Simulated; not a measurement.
Te:
```
Te
1.0
    4.31769     0.00000     0.00000
   -2.15884     3.73923     0.00000
    0.00000     0.00000     5.95726
Te
3
Direct
  0.28380   0.00000   0.33333
  0.00000   0.28380   0.66667
  0.71620   0.71620   0.00000
```

Relaxed with PBEsol. Special points in fractions of this cell's reciprocal vectors: Γ (0.000, 0.000, 0.000); M (0.500, 0.000, 0.000); K (0.333, 0.333, 0.000); A (0.000, 0.000, 0.500); L (0.500, 0.000, 0.500); H (0.333, 0.333, 0.500).

**Question.** List the band energies nearest the Fermi level at these points for PBEsol in a plane-wave PAW code.

**Answer.** In eV from the Fermi level; about four levels below and three above (degenerate sets whole), none deeper than 8.9 eV; points with the same levels are listed once.

| k | below | above |
|---|---|---|
| Γ | -2.67 -2.67 -1.83 -1.83 -1.18 | 0.94 0.94 1.62 |
| M | -4.07 -3.94 -0.91 -0.78 | 0.51 0.52 2.37 |
| K | -3.49 -3.49 -3.35 -3.30 | 2.97 2.97 3.17 |
| A | -2.72 -2.72 -1.33 -0.91 -0.91 | 0.20 0.26 0.26 |
| L | -3.73 -2.82 -2.55 -0.38 | 0.31 1.96 2.60 |
| H | -0.94 -0.05 -0.05 -0.04 | 0.88 0.88 5.95 |

Space group P3_121 (trigonal Se type). The PBEsol relaxation kept the symmetry of its start. A crystal of weakly bound chains computed without a dispersion correction: the cell and the soft elastic constants depend strongly on that. The measured gap is 0.33 eV (compiled measured gap; kind and temperature not stated; temperature not stated; as given in Manish Kothakonda, Aaron D. Kaplan, Eric B. Isaacs et al., ACS Materials Au (2022), arXiv:2208.02841), which this level misses. The Fermi level of a semimetal is unsure by some 0.05 eV on such meshes. Scalar-relativistic: spin–orbit coupling is off unless named, which matters more the heavier the elements.

Potentials: the earlier of the program's two PAW sets. The files were generated under PBE; for other functionals the program regenerates the frozen cores, and for LDA and PBEsol the local potential too.
